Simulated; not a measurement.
# Al₂H (quartet): from Hartree-Fock to the top rungs at distance Al1–Al2 = 4.282 Å, cc-pVDZ, part 2 of 2

Gaussian basis; cc-pVDZ, core rule «outside noble gas», up to 10 orbitals frozen. The steps go on from the part before.

## (11) CASSCF and MRCISD+Q, 5 electrons in 5 orbitals

in.yaml reads:

```yaml
crystal:
  periodic: [false, false, false]
  atoms:
    - {symbol: Al, position_ang: [0.000000, 0.000000, 0.899584]}
    - {symbol: Al, position_ang: [0.000000, 0.000000, -3.382416]}
    - {symbol: H, position_ang: [0.000000, 0.000000, 2.482831]}
basis:
  gaussian: {orbitals: cc-pVDZ}
magnetization: {spin_polarized: false, initial_magnetization: 3}
correlation: {method: fic_mrcisd_q, electrons: outside_noble_gas, active_space: {window: {electrons: 5, orbitals: 5}}}
```

The run is started by

```
> dft run in.yaml --threads 1 --pin off --events-out ev --progress --plain --max-ram 4096MiB --backend cpu
```

Output, shortened:

```text
Functional definition: HF
  name "HF"
  cite "Fock, Z. Phys. 61, 126 (1930) doi:10.1007/BF01340294"
  parent pbe
[...]
406 factors; integrals over basis functions are off by at most 1.1e-3 eV
[...]
mean field -13177.95216455 eV, -484.2808097104 hartree, gradient 2.9e-6 eV, S^2 3.750000; 17 other end points of the search recorded, 0 dependent functions left out
reference -13177.95216455 eV, -484.2808097104 hartree; 15, 12 occupied and 26, 29 virtual orbitals, 406 factors
state -13178.39456745 eV, -484.2970677169 hartree
contracted CI cycle   1: correlation 0.00000000 eV, 0.0000000000 hartree, residual 8.17e0 eV
contracted CI cycle   2: correlation -2.13223274 eV, -0.0783581080 hartree, residual 1.60e0 eV
contracted CI cycle   3: correlation -2.22295494 eV, -0.0816920874 hartree, residual 4.82e-1 eV
[...]
contracted CI cycle   6: correlation -2.28997356 eV, -0.0841549763 hartree, residual 4.41e-2 eV
contracted CI cycle   7: correlation -2.29007571 eV, -0.0841587299 hartree, residual 3.04e-2 eV
contracted CI cycle   8: correlation -2.29014534 eV, -0.0841612889 hartree, residual 2.39e-2 eV
contracted CI cycle   9: correlation -2.29017303 eV, -0.0841623067 hartree, residual 1.33e-2 eV
contracted CI cycle  10: correlation -2.29017953 eV, -0.0841625455 hartree, residual 6.49e-3 eV
contracted CI cycle  11: correlation -2.29018101 eV, -0.0841625999 hartree, residual 2.85e-3 eV
contracted CI cycle  12: correlation -2.29018129 eV, -0.0841626101 hartree, residual 1.17e-3 eV
contracted CI cycle  13: correlation -2.29018133 eV, -0.0841626116 hartree, residual 4.36e-4 eV
state -13178.30571357 eV, -484.2938023971 hartree; corrected -13180.81906563 eV, -484.3861663818 hartree
state -13178.39456745 eV, -484.2970677169 hartree; corrected -13180.84574768 eV, -484.3871469292 hartree
[...]
Total energy: -13180.84574768 eV, -484.3871469292 hartree
```

It took 14 s on 1 thread of AMD EPYC 7R13, shared host.

From the report: 13 determinants; active occupations 1.97, 1.00, 1.00, 1.00, 0.02.

## (12) CASSCF and NEVPT2, 5 electrons in 5 orbitals

in.yaml, as its differences from that of step 11:

```diff
@@ -9,2 +9,2 @@
 magnetization: {spin_polarized: false, initial_magnetization: 3}
-correlation: {method: fic_mrcisd_q, electrons: outside_noble_gas, active_space: {window: {electrons: 5, orbitals: 5}}}
+correlation: {method: sc_nevpt2, electrons: outside_noble_gas, active_space: {window: {electrons: 5, orbitals: 5}}}
```

The command is unchanged.

Output, shortened:

```text
Functional definition: HF
  name "HF"
  cite "Fock, Z. Phys. 61, 126 (1930) doi:10.1007/BF01340294"
  parent pbe
[...]
406 factors; integrals over basis functions are off by at most 1.1e-3 eV
[...]
mean field -13177.95216455 eV, -484.2808097104 hartree, gradient 2.9e-6 eV, S^2 3.750000; 17 other end points of the search recorded, 0 dependent functions left out
reference -13177.95216455 eV, -484.2808097104 hartree; 15, 12 occupied and 26, 29 virtual orbitals, 406 factors
state -13178.39456745 eV, -484.2970677169 hartree
state -13178.39456745 eV, -484.2970677169 hartree; corrected -13179.93662807 eV, -484.3537373997 hartree
state -13178.30571357 eV, -484.2938023971 hartree
state -13178.30571357 eV, -484.2938023971 hartree; corrected -13179.89486073 eV, -484.3522024783 hartree
state -13178.39456745 eV, -484.2970677169 hartree; corrected -13179.93662807 eV, -484.3537373997 hartree
[...]
Total energy: -13179.93662807 eV, -484.3537373997 hartree
```

It took 14 s on 1 thread of AMD EPYC 7R13, shared host.

From the report: 13 determinants; active occupations 1.97, 1.00, 1.00, 1.00, 0.02.

## (13) Full CI

in.yaml, as its differences from that of step 12:

```diff
@@ -9,2 +9,2 @@
 magnetization: {spin_polarized: false, initial_magnetization: 3}
-correlation: {method: sc_nevpt2, electrons: outside_noble_gas, active_space: {window: {electrons: 5, orbitals: 5}}}
+correlation: {method: fci, electrons: outside_noble_gas}
```

The run is started by

```
> dft run in.yaml --threads 2 --pin off --events-out ev --progress --plain --max-ram 24576MiB --backend cuda --devices 0, --max-vram 18GiB
```

Output, shortened:

```text
Functional definition: HF
  name "HF"
  cite "Fock, Z. Phys. 61, 126 (1930) doi:10.1007/BF01340294"
  parent pbe
[...]
742 factors; integrals over basis functions are off by at most 1.9e-7 eV
[...]
mean field -13177.95222069 eV, -484.2808117736 hartree, gradient 3.0e-6 eV, S^2 3.750000; 17 other end points of the search recorded, 0 dependent functions left out
[...]
determinant -13177.95222069 eV, -484.2808117736 hartree, with singles and doubles -13180.72477509 eV, -484.3827012683 hartree
determinant -13177.87123216 eV, -484.2778354998 hartree, with singles and doubles -13180.64249239 eV, -484.3796774350 hartree
determinant -13177.81149781 eV, -484.2756403031 hartree, with singles and doubles -13180.59190728 eV, -484.3778184664 hartree
determinant -13176.94135207 eV, -484.2436630371 hartree, with singles and doubles -13180.39036867 eV, -484.3704120593 hartree
determinant -13177.95222069 eV, -484.2808117736 hartree, with singles and doubles -13180.72489712 eV, -484.3827057531 hartree
determinant -13177.87123216 eV, -484.2778354998 hartree, with singles and doubles -13180.64354773 eV, -484.3797162180 hartree
determinant -13177.81149781 eV, -484.2756403031 hartree, with singles and doubles -13180.59276229 eV, -484.3778498874 hartree
determinant -13176.94135207 eV, -484.2436630371 hartree, with singles and doubles -13180.42523444 eV, -484.3716933527 hartree
10 core orbitals not correlated: weight in the atoms' cores, before any rotation towards them, 1.000 or more for the frozen orbitals, at most 0.000 for the correlated occupied ones
reference -13177.95222069 eV, -484.2808117736 hartree; 5, 2 occupied and 26, 29 virtual orbitals, 742 factors
state -13180.86664415 eV, -484.3879148604 hartree
Total energy: -13180.86664415 eV, -484.3879148604 hartree
```

Wall time 37 s (1 × H100 (card shared with other runs) with 2 threads of AMD EPYC 7R13, shared host); peak host memory 1.4 GiB.

From the report: 19,779,697 determinants, symmetry A2.

## (14) Natural occupations

Natural occupations of the FCI state about the gap (report; correlated orbitals 1 to 10): 1.937, 1.885, 0.988, 0.690, 0.690, 0.322, 0.321, 0.048, 0.026, 0.009. The count of effectively unpaired electrons, Σ n²(2 − n)², is 3.29; a single determinant of this spin has 3.

## (15) Misses and costs

The yardstick is full CI for this spin, exact in this basis with these frozen cores. Rows without a time come out of other runs: HF, MP2 and CCSD of CCSD(T), CCSDT of CCSDT(Q), CASSCF and MRCISD of the multireference runs. The times of RCCSD(T), UCCSD(T) include forces.

Differences are taken before rounding.

```csv
method,energy from the lowest RHF (meV),from FCI (meV),time
RHF,0.0,+2914.5,
UHF,-127.4,+2787.1,
RMP2,-1923.2,+991.3,
UMP2,-1938.3,+976.2,
CISD,-2628.9,+285.6,2.5 s
RCCSD,-2772.7,+141.8,
UCCSD,-2778.5,+136.0,
RCCSD(T),-2830.7,+83.7,11 s
UCCSD(T),-2831.4,+83.1,9.5 s
BCCD(T),-2830.3,+84.2,9 s
RCCSDT,-2884.8,+29.6,
UCCSDT,-2882.3,+32.2,
RCCSDT(Q),-2899.8,+14.6,27 s
UCCSDT(Q),-2896.5,+17.9,26 s
RCCSDTQ,-2912.9,+1.5,40 s (GPU)
UCCSDTQ,-2912.9,+1.6,41 s (GPU)
CASSCF pair,-442.4,+2472.1,
NEVPT2 pair,-1984.5,+930.0,14 s
MRCISD pair,-2673.8,+240.7,
MRCISD+Q pair,-2893.6,+20.9,14 s
FCI,-2914.5,0,37 s (GPU)
```

Some runs used a GPU and others CPU threads alone; cost is compared among the CPU runs only.

Among the levels timed on like hardware, those that no quicker one beats, quickest first: CISD (2.5 s, +285.6 meV); BCCD(T) (9 s, +84.2 meV); UCCSD(T) (9.5 s, +83.1 meV); MRCISD+Q pair (14 s, +20.9 meV); UCCSDT(Q) (26 s, +17.9 meV); RCCSDT(Q) (27 s, +14.6 meV).

The program flags RCCSDTQ, UCCSDTQ as in doubt (see the logs), so those rows may rest on another solution; read them beside their warnings.

## (16) Outcome

This closing draws on all 2 parts.

| quantity | value |
| --- | --- |
| FCI below the RHF energy | -2.9145 eV |
| RMP2 from FCI | +991.3 meV |
| UMP2 from FCI | +976.2 meV |
| RCCSD from FCI | +141.8 meV |
| RCCSD(T) from FCI | +83.7 meV |
| UCCSD(T) from FCI | +83.1 meV |
| RCCSDT(Q) from FCI | +14.6 meV |
| UCCSDT(Q) from FCI | +17.9 meV |
| NEVPT2 pair from FCI | +930.0 meV |
| MRCISD+Q pair from FCI | +20.9 meV |
| levels within 1 kcal/mol (43 meV) | RCCSDT, UCCSDT, RCCSDT(Q), UCCSDT(Q), RCCSDTQ, UCCSDTQ, MRCISD+Q pair |
| T1 diagnostic | 0.033 |
| effectively unpaired electrons | 3.29 |

**Reading.** RCCSD(T) lands +83.7 meV from the yardstick (2.9 % of the correlation energy). Of the multireference levels listed MRCISD+Q pair comes nearest in total energy (+20.9 meV), which doesn't show that its space is the better one. These misses are within one basis, not against nature; the frozen cores of restricted and unrestricted runs differ, which can shift their rows.

RCCSDT(Q) reaches 14.6 meV from the reference in 27 s; the quickest level in the cost chart, CISD, takes 2.5 s and misses by 285.6 meV.
